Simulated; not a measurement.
# SiN (quartet): one geometry, many settings at distance Si1–N2 = 2.552 Å

What do other methods and options give for SiN (quartet) at this geometry, and how long do they take?

Computed with an electronic-structure code, Gaussian basis. Level: the settings change from run to run.

23 further runs of the same task are left out: 1 for a known fault of the program, 19 that didn't finish, 3 set aside as unsound or not needed.

### 1 The system

The geometry derives from a PBE0/def2-TZVP stationary point (not a proven minimum). One bond is set to the value named and the two fragments are kept rigid.

2 atoms, charge 0, spin multiplicity 4.

Atoms are counted from 1 here; the program's logs count them from 0.

No contacts short enough for the rule that draws bonds.

### 2 CCSD on UHF/6-31G

The input, in.yaml:

```yaml
crystal:
  periodic: [false, false, false]
  atoms:
    - {symbol: Si, position_ang: [0.000000, 0.000000, 0.000000]}
    - {symbol: N, position_ang: [0.000000, 0.000000, 2.552000]}
basis:
  gaussian: {orbitals: 6-31G}
magnetization: {spin_polarized: true, initial_magnetization: 3}
correlation: {method: ccsd, electrons: outside_noble_gas}
accuracy: high
```

Run with:

```console
$ dft run in.yaml --threads 1 --pin off --events-out ev --progress --plain --max-ram 2393MiB
```

What it wrote, cut to the lines that bear on the results:

```text
Functional definition: HF
  name "HF"
  cite "Fock, Z. Phys. 61, 126 (1930) doi:10.1007/BF01340294"
  parent pbe
[...]
452 factors; integrals over basis functions are off by at most 3.1e-9 eV
[...]
mean field -9338.63132626 eV, -343.1883712883 hartree, gradient 9.5e-9 eV, S^2 4.458363; 24 other end points of the search recorded, 0 dependent functions left out
determinant -9338.63132626 eV, -343.1883712883 hartree, with singles and doubles -9340.98585397 eV, -343.2748985859 hartree
determinant -9338.62863643 eV, -343.1882724391 hartree, with singles and doubles -9340.67268007 eV, -343.2633896571 hartree
determinant -9337.67705761 eV, -343.1533025625 hartree, with singles and doubles -9339.40403554 eV, -343.2167678308 hartree
determinant -9337.58593929 eV, -343.1499540258 hartree, with singles and doubles -9339.81986270 eV, -343.2320491968 hartree
determinant -9337.56004939 eV, -343.1490025894 hartree, with singles and doubles -9340.91417296 eV, -343.2722643573 hartree
determinant -9337.29670708 eV, -343.1393249380 hartree, with singles and doubles -9339.96387869 eV, -343.2373416868 hartree
determinant -9336.69564482 eV, -343.1172363077 hartree, with singles and doubles -9339.10743861 eV, -343.2058680945 hartree
determinant -9336.24616409 eV, -343.1007181952 hartree, with singles and doubles -9338.37233152 eV, -343.1788534073 hartree
determinant -9336.11001896 eV, -343.0957149539 hartree, with singles and doubles -9339.69864141 eV, -343.2275943966 hartree
determinant -9336.10960467 eV, -343.0956997292 hartree, with singles and doubles -9337.63015626 eV, -343.1515789695 hartree
determinant -9335.47973636 eV, -343.0725524956 hartree, with singles and doubles -9338.58404975 eV, -343.1866339086 hartree
determinant -9338.63132626 eV, -343.1883712883 hartree, with singles and doubles -9341.07073558 eV, -343.2780179273 hartree
determinant -9338.62863643 eV, -343.1882724391 hartree, with singles and doubles -9340.80906305 eV, -343.2684016393 hartree
determinant -9337.56004939 eV, -343.1490025894 hartree, with singles and doubles -9341.01847207 eV, -343.2760972790 hartree
determinant -9337.50273166 eV, -343.1468962018 hartree, with singles and doubles -9341.00525783 eV, -343.2756116646 hartree
determinant -9337.50273166 eV, -343.1468962018 hartree, with singles and doubles -9341.03016728 eV, -343.2765270699 hartree
6 core orbitals not correlated: weight in the atoms' cores, before any rotation towards them, 1.000 or more for the frozen orbitals, at most 0.000 for the correlated occupied ones
reference -9338.63132626 eV, -343.1883712883 hartree; 6, 3 occupied and 10, 13 virtual orbitals, 452 factors
second order -1.45033904 eV of doubles, -0.00000000 eV of singles
cycle   1  -2.43940934 eV  change   -1.9e-8 eV  update   3.2e-6
[...]
cycle  25  -2.43941551 eV  change   4.1e-10 eV  update  1.5e-10
Total energy: -9341.07074177 eV, -343.2780181549 hartree
```

It took 3 s on 1 thread of Arm Neoverse V1, shared host.

From the report: ⟨S²⟩ of the determinant 4.458 (pure quartet: 3.75); correlation -2.4394 eV; T1 0.078; largest double amplitude 0.21. The determinant is far from a pure spin state, so its energy mixes those of several spin states (harmless only where they are near-degenerate, as at dissociation).

### 3 BCCD/def2-mTZVP

The input, in.yaml:

```yaml
crystal:
  periodic: [false, false, false]
  atoms:
    - {symbol: Si, position_ang: [0.000000, 0.000000, 0.000000]}
    - {symbol: N, position_ang: [0.000000, 0.000000, 2.552000]}
basis:
  gaussian: {orbitals: def2-mTZVP}
magnetization: {spin_polarized: false, initial_magnetization: 3}
hamiltonian: {xc: {name: B3LYP}}
correlation: {method: bccd, electrons: outside_noble_gas}
scf: {lower_state_search: light}
```

Launched as before.

What it wrote, cut to the lines that bear on the results:

```text
Functional definition: B3LYP
  name "B3LYP"
  cite "Stephens, Devlin, Chabalowski & Frisch, J. Phys. Chem. 98, 11623 (1994) doi:10.1021/j100096a001"
  cite "Becke, Phys. Rev. A 38, 3098 (1988) doi:10.1103/PhysRevA.38.3098"
  cite "Lee, Yang & Parr, Phys. Rev. B 37, 785 (1988) doi:10.1103/PhysRevB.37.785"
  cite "Vosko, Wilk & Nusair, Can. J. Phys. 58, 1200 (1980) doi:10.1139/p80-159"
[...]
334 factors; integrals over basis functions are off by at most 3.3e-4 eV
[...]
mean field -9361.30493514 eV, -344.0216110460 hartree, gradient 2.7e-6 eV, S^2 3.750000; 5 other end points of the search recorded, 0 dependent functions left out
[...]
unrestricted determinant -9339.85103985 eV, -343.2331949362 hartree, S^2 4.4697
6 core orbitals not correlated: weight in the atoms' cores, before any rotation towards them, 1.000 or more for the frozen orbitals, at most 0.000 for the correlated occupied ones
reference -9338.27652780 eV, -343.1753326855 hartree; 6, 3 occupied and 29, 32 virtual orbitals, 334 factors
second order -5.02234061 eV of doubles, -0.41679929 eV of singles
cycle   1  -5.68342659 eV  change   -2.5e-1 eV  update   1.2e-1
[...]
cycle  19  -6.19275300 eV  change   -1.2e-6 eV  update   9.7e-6
Total energy: -9344.46928080 eV, -343.4029121605 hartree
```

Wall time 2.9 s (1 thread of Arm Neoverse V1, shared host).

From the report: correlation -6.1928 eV; largest double amplitude 0.17.

### 4 MP2 on UHF/cc-pVDZ

The input, in.yaml:

```yaml
crystal:
  periodic: [false, false, false]
  atoms:
    - {symbol: Si, position_ang: [0.000000, 0.000000, 0.000000]}
    - {symbol: N, position_ang: [0.000000, 0.000000, 2.552000]}
basis:
  gaussian: {orbitals: cc-pVDZ}
magnetization: {spin_polarized: true, initial_magnetization: 3}
correlation: {method: mp2, electrons: outside_noble_gas}
scf: {lower_state_search: light}
```

Same command.

What it wrote, cut to the lines that bear on the results:

```text
Functional definition: HF
  name "HF"
  cite "Fock, Z. Phys. 61, 126 (1930) doi:10.1007/BF01340294"
  parent pbe
[...]
323 factors; integrals over basis functions are off by at most 5.8e-4 eV
[...]
mean field -9339.61482644 eV, -343.2245142532 hartree, gradient 2.0e-6 eV, S^2 4.760446; 15 other end points of the search recorded, 0 dependent functions left out
6 core orbitals not correlated: weight in the atoms' cores, before any rotation towards them, 1.000 or more for the frozen orbitals, at most 0.000 for the correlated occupied ones
reference -9339.61482644 eV, -343.2245142532 hartree; 6, 3 occupied and 20, 23 virtual orbitals, 323 factors
second order -3.13425474 eV of doubles, -0.00000000 eV of singles
Total energy: -9342.74908117 eV, -343.3396959903 hartree
```

Wall time 0.84 s (1 thread of Arm Neoverse V1, shared host).

From the report: ⟨S²⟩ of the determinant 4.760 (pure quartet: 3.75). The determinant is far from a pure spin state, so its energy mixes those of several spin states (harmless only where they are near-degenerate, as at dissociation).

### 5 CCSD on ROHF/cc-pVTZ

The input, in.yaml:

```yaml
crystal:
  periodic: [false, false, false]
  atoms:
    - {symbol: Si, position_ang: [0.000000, 0.000000, 0.000000]}
    - {symbol: N, position_ang: [0.000000, 0.000000, 2.552000]}
basis:
  gaussian: {orbitals: cc-pVTZ}
magnetization: {spin_polarized: false, initial_magnetization: 3}
correlation: {method: ccsd, electrons: outside_noble_gas}
scf: {omitted_lower_state_checks: [cluster_reference]}
```

Same command.

What it wrote, cut to the lines that bear on the results:

```text
Functional definition: HF
  name "HF"
  cite "Fock, Z. Phys. 61, 126 (1930) doi:10.1007/BF01340294"
  parent pbe
[...]
386 factors; integrals over basis functions are off by at most 5.6e-4 eV
[...]
mean field -9338.90197691 eV, -343.1983175162 hartree, gradient 7.5e-6 eV, S^2 3.750000; 16 other end points of the search recorded, 0 dependent functions left out
6 core orbitals not correlated: weight in the atoms' cores, before any rotation towards them, 1.000 or more for the frozen orbitals, at most 0.000 for the correlated occupied ones
reference -9338.90197691 eV, -343.1983175162 hartree; 6, 3 occupied and 52, 55 virtual orbitals, 386 factors
second order -5.67521298 eV of doubles, -0.18657156 eV of singles
cycle   1  -6.44464785 eV  change   -5.8e-1 eV  update   9.5e-2
[...]
cycle  15  -6.91126343 eV  change    6.0e-6 eV  update   6.7e-6
Total energy: -9345.81324034 eV, -343.4523017628 hartree
Checks for a lower state left out: cluster_reference
```

It took 2.7 s on 1 thread of Arm Neoverse V1, shared host.

From the report: correlation -6.9113 eV; T1 0.051; largest double amplitude 0.18.

### 6 NEVPT2(3,8)/def2-SVP

The input, in.yaml:

```yaml
crystal:
  periodic: [false, false, false]
  atoms:
    - {symbol: Si, position_ang: [0.000000, 0.000000, 0.000000]}
    - {symbol: N, position_ang: [0.000000, 0.000000, 2.552000]}
basis:
  gaussian: {orbitals: def2-SVP, point_charges: [{charge: -1.00, position_ang: [3.176, -0.986, -0.846]}]}
magnetization: {spin_polarized: false, initial_magnetization: 3}
correlation: {method: sc_nevpt2, electrons: valence, active_space: {window: {electrons: 3, orbitals: 8}, states: [{multiplicity: 4, weights: [1, 0.5, 1]}], root: 1}}
accuracy: high
```

Launched as before.

What it wrote, cut to the lines that bear on the results:

```text
Functional definition: HF
  name "HF"
  cite "Fock, Z. Phys. 61, 126 (1930) doi:10.1007/BF01340294"
  parent pbe
[...]
533 factors; integrals over basis functions are off by at most 4.0e-9 eV
[...]
mean field -9335.06901483 eV, -343.0574587578 hartree, gradient 2.8e-8 eV, S^2 3.750000; 13 other end points of the search recorded, 0 dependent functions left out
reference -9335.06901483 eV, -343.0574587578 hartree; 12, 9 occupied and 20, 23 virtual orbitals, 533 factors
state -9335.14511525 eV, -343.0602553970 hartree
state -9334.69259767 eV, -343.0436256825 hartree
state -9333.08706660 eV, -342.9846235040 hartree
state -9335.14511525 eV, -343.0602553970 hartree; corrected -9339.39623836 eV, -343.2164812895 hartree
state -9334.69259767 eV, -343.0436256825 hartree; corrected -9338.96812528 eV, -343.2007484242 hartree
state -9333.08706660 eV, -342.9846235040 hartree; corrected -9337.10192405 eV, -343.1321667937 hartree
Total energy: -9338.96812528 eV, -343.2007484242 hartree
```

It took 1.4 s on 1 thread of Arm Neoverse V1, shared host.

From the report: 56 determinants; active occupations (of the averaged states) 1.00, 1.00, 0.40, 0.40, 0.20, 0.00, 0.00, 0.00.

### 7 MP2 on UHF/def2-mTZVP

The input, in.yaml:

```yaml
crystal:
  periodic: [false, false, false]
  atoms:
    - {symbol: Si, position_ang: [0.000000, 0.000000, 0.000000]}
    - {symbol: N, position_ang: [0.000000, 0.000000, 2.552000]}
basis:
  gaussian: {orbitals: def2-mTZVP, point_charges: [{charge: 1.00, position_ang: [3.201, -0.989, 0.237]}]}
magnetization: {spin_polarized: true, initial_magnetization: 3}
correlation: {method: mp2, electrons: all}
scf: {lower_state_search: full}
```

Same command.

What it wrote, cut to the lines that bear on the results:

```text
Functional definition: HF
  name "HF"
  cite "Fock, Z. Phys. 61, 126 (1930) doi:10.1007/BF01340294"
  parent pbe
[...]
334 factors; integrals over basis functions are off by at most 3.3e-4 eV
[...]
mean field -9340.29005716 eV, -343.2493285245 hartree, gradient 3.3e-6 eV, S^2 4.680213; 22 other end points of the search recorded, 0 dependent functions left out
reference -9340.29005716 eV, -343.2493285245 hartree; 12, 9 occupied and 29, 32 virtual orbitals, 334 factors
second order -4.61916316 eV of doubles, -0.00000000 eV of singles
Total energy: -9344.90922032 eV, -343.4190796397 hartree
```

Wall time 2.1 s (1 thread of Arm Neoverse V1, shared host).

From the report: ⟨S²⟩ of the determinant 4.680 (pure quartet: 3.75). The determinant is far from a pure spin state, so its energy mixes those of several spin states (harmless only where they are near-degenerate, as at dissociation).

### 8 HF/STO-3G

The input, in.yaml:

```yaml
crystal:
  periodic: [false, false, false]
  atoms:
    - {symbol: Si, position_ang: [0.000000, 0.000000, 0.000000]}
    - {symbol: N, position_ang: [0.000000, 0.000000, 2.552000]}
basis:
  gaussian: {orbitals: STO-3G}
magnetization: {spin_polarized: true, initial_magnetization: 3}
hamiltonian: {xc: hf}
output: {orbitals: {seedname: orbitals}}
```

Same command.

What it wrote:

```text
Functional definition: HF
  name "HF"
  cite "Fock, Z. Phys. 61, 126 (1930) doi:10.1007/BF01340294"
  parent pbe
  exchange = exact_x
  correlation = 0
155 factors; integrals over basis functions are off by at most 1.8e-5 eV
mean field evaluation 1: about -9226.3217 eV, gradient 8.6e0 eV
mean field evaluation 2: about -9226.3370 eV, gradient 8.5e0 eV
mean field evaluation 4: about -9228.3072 eV, gradient 3.0e0 eV
mean field evaluation 8: about -9227.7775 eV, gradient 2.7e0 eV
mean field evaluation 16: about -9229.2385 eV, gradient 1.1e-4 eV
mean field evaluation 32: about -9229.0849 eV, gradient 4.6e-1 eV
mean field evaluation 64: about -9229.1812 eV, gradient 4.2e-1 eV
mean field evaluation 96: about -9227.4582 eV, gradient 4.1e-1 eV
mean field evaluation 128: about -9227.2406 eV, gradient 2.4e0 eV
mean field -9229.23852997 eV, -339.1682601737 hartree, gradient 5.6e-6 eV, S^2 4.502155; 5 other end points of the search recorded, 0 dependent functions left out
reference -9229.23852997 eV, -339.1682601737 hartree; 12, 9 occupied and 2, 5 virtual orbitals, 155 factors
Total energy: -9229.23852997 eV, -339.1682601737 hartree
```

It took 0.18 s on 1 thread of Arm Neoverse V1, shared host.

From the report: ⟨S²⟩ of the determinant 4.502 (pure quartet: 3.75). The determinant is far from a pure spin state, so its energy mixes those of several spin states (harmless only where they are near-degenerate, as at dissociation).

### 9 BCCD/6-31G

The input, in.yaml:

```yaml
crystal:
  periodic: [false, false, false]
  atoms:
    - {symbol: Si, position_ang: [0.000000, 0.000000, 0.000000]}
    - {symbol: N, position_ang: [0.000000, 0.000000, 2.552000]}
basis:
  gaussian: {orbitals: 6-31G}
magnetization: {spin_polarized: true, initial_magnetization: 3}
hamiltonian: {xc: {name: PBE0}}
correlation: {method: bccd, electrons: outside_noble_gas}
output: {forces: true}
```

Launched as before.

What it wrote, cut to the lines that bear on the results:

```text
Functional definition: PBE0
  name "PBE0"
  cite "Adamo & Barone, J. Chem. Phys. 110, 6158 (1999) doi:10.1063/1.478522"
  cite "Perdew, Burke & Ernzerhof, Phys. Rev. Lett. 77, 3865 (1996) doi:10.1103/PhysRevLett.77.3865"
  parent pbe
[...]
272 factors; integrals over basis functions are off by at most 1.6e-4 eV
[...]
mean field -9354.50836301 eV, -343.7718416271 hartree, gradient 3.1e-6 eV, S^2 3.939645; 8 other end points of the search recorded, 0 dependent functions left out
6 core orbitals not correlated: weight in the atoms' cores, before any rotation towards them, 1.000 or more for the frozen orbitals, at most 0.000 for the correlated occupied ones
reference -9337.88996023 eV, -343.1611265894 hartree; 6, 3 occupied and 10, 13 virtual orbitals, 272 factors
second order -2.32564172 eV of doubles, -0.21177726 eV of singles
cycle   1  -2.75208441 eV  change   -2.1e-1 eV  update   7.4e-2
[...]
cycle  25  -3.11955321 eV  change   -3.4e-7 eV  update   1.5e-7
[...]
Total energy: -9341.00951344 eV, -343.2757680553 hartree
Atom 0 at     0.000000     0.000000     0.000000 Å, force     0.000000     0.000000     1.071654 eV/Å
Atom 1 at     0.000000     0.000000     2.552000 Å, force    -0.000000    -0.000000    -1.071654 eV/Å
Dipole moment:     0.000000     0.000000    -0.351831 e Å
```

Wall time 2.5 s (1 thread of Arm Neoverse V1, shared host).

From the report: ⟨S²⟩ of the determinant 3.940 (pure quartet: 3.75); correlation -3.1196 eV; largest double amplitude 0.22.

### 10 CASCI(3,4)/6-31G

The input, in.yaml:

```yaml
crystal:
  periodic: [false, false, false]
  atoms:
    - {symbol: Si, position_ang: [0.000000, 0.000000, 0.000000]}
    - {symbol: N, position_ang: [0.000000, 0.000000, 2.552000]}
basis:
  gaussian: {orbitals: 6-31G}
magnetization: {spin_polarized: false, initial_magnetization: 3}
correlation: {active_space: {window: {electrons: 3, orbitals: 4}, fixed_orbitals: true, states: [{multiplicity: 4, weights: [1, 1, 1]}], root: 0}}
```

Same command.

What it wrote, cut to the lines that bear on the results:

```text
Functional definition: HF
  name "HF"
  cite "Fock, Z. Phys. 61, 126 (1930) doi:10.1007/BF01340294"
  parent pbe
[...]
453 factors; integrals over basis functions are off by at most 4.1e-8 eV
[...]
mean field -9337.54374602 eV, -343.1484034519 hartree, gradient 4.5e-6 eV, S^2 3.750000; 16 other end points of the search recorded, 0 dependent functions left out
reference -9337.54374602 eV, -343.1484034519 hartree; 12, 9 occupied and 10, 13 virtual orbitals, 453 factors
state -9337.54374602 eV, -343.1484034519 hartree
state -9337.23161825 eV, -343.1369329677 hartree
state -9330.04291314 eV, -342.8727529276 hartree
Total energy: -9337.54374602 eV, -343.1484034519 hartree
```

Run time: 0.51 s. Hardware: 1 thread of Arm Neoverse V1, shared host.

From the report: 2 determinants; active occupations (of the averaged states) 1.00, 0.67, 0.67, 0.67. With so small a space the active step adds no correlation: the energy is the mean field's.

### 11 All runs side by side

Where basis and cores are those of an earlier FCI/6-31G run (-9341.2107 eV), and the state is the same kind, the miss against it is given.

```csv
level,correlated,functions,energy (eV),from FCI (meV),time
CCSD on UHF/6-31G,outside noble gas,22,-9341.0707,139.9,3 s
BCCD/def2-mTZVP (on B3LYP orbitals),outside noble gas,41,-9344.4693,,2.9 s
MP2 on UHF/cc-pVDZ,outside noble gas,32,-9342.7491,,0.84 s
CCSD on ROHF/cc-pVTZ,outside noble gas,64,-9345.8132,,2.7 s
"NEVPT2(3,8)/def2-SVP (excited root 1 of an average, beside a point charge)",valence,32,-9338.9681,,1.4 s
MP2 on UHF/def2-mTZVP (beside a point charge),all,41,-9344.9092,,2.1 s
HF/STO-3G,,14,-9229.2385,,0.18 s
BCCD/6-31G (on PBE0 orbitals),outside noble gas,22,-9341.0095,201.2,2.5 s
"CASCI(3,4)/6-31G (lowest root of an average)",,22,-9337.5437,,0.51 s
```

### 12 What came out

| quantity | value |
| --- | --- |
| runs | 9 |
| quickest | HF/STO-3G, 0.18 s |
| slowest | CCSD on UHF/6-31G, 3 s |

In words: Total energies in different bases, with other cores or another treatment of relativity can't be set against each other. CCSD on UHF/6-31G took 17 times as long as HF/STO-3G; the jobs differ in more than the method. Among the correlated runs with a miss given, it spans +140 to +201 meV. Cores frozen from Kohn-Sham orbitals shift the total energy.
